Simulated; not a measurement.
We consider rock-salt RbCl, described by r²SCANh (plane waves, PAW).

Settings: plane-wave cutoff 520 eV, 8×8×8 k mesh, Fermi–Dirac smearing 0.01 eV, scalar-relativistic PAW data made under PBE.

Computed at the level's own relaxed cell.

Problem. Predict the volume per atom, band gap, pressure derivative B′ of the bulk modulus, bulk modulus and lattice parameter a.

Solution. 
* **volume per atom**: 36.08 Å³/atom
* **band gap**: 6.25 eV (on the SCF k mesh)
* **pressure derivative B′ of the bulk modulus**: 5.0
* **bulk modulus**: 16.8 GPa
* **lattice parameter a**: 6.609 Å

Measured, for comparison: band gap 8.5 eV (temperature not stated, not corrected to a static lattice, our sources range from 8.29 to 8.50; as tabulated in Aguado et al. (1998), arXiv:cond-mat/9809176); equilibrium volume per atom 34.84 Å³/atom, lattice constant a 6.532 Å (low temperature, zero-point motion not removed; as tabulated in Doll and Stoll (1998), arXiv:cond-mat/9801031); bulk modulus 18.7 GPa (4 K, zero-point motion not removed; as tabulated in Doll and Stoll (1998), arXiv:cond-mat/9801031). Computed (rounded) less measured: equilibrium volume per atom +3.6 %, bulk modulus -10 %, lattice constant a +1.2 %.

Spin–orbit coupling is not included.

The computed numbers hold no vibrational or temperature effects.

Cost on a shared machine: around 13 core-minutes (rough).

The program is a first-principles code.
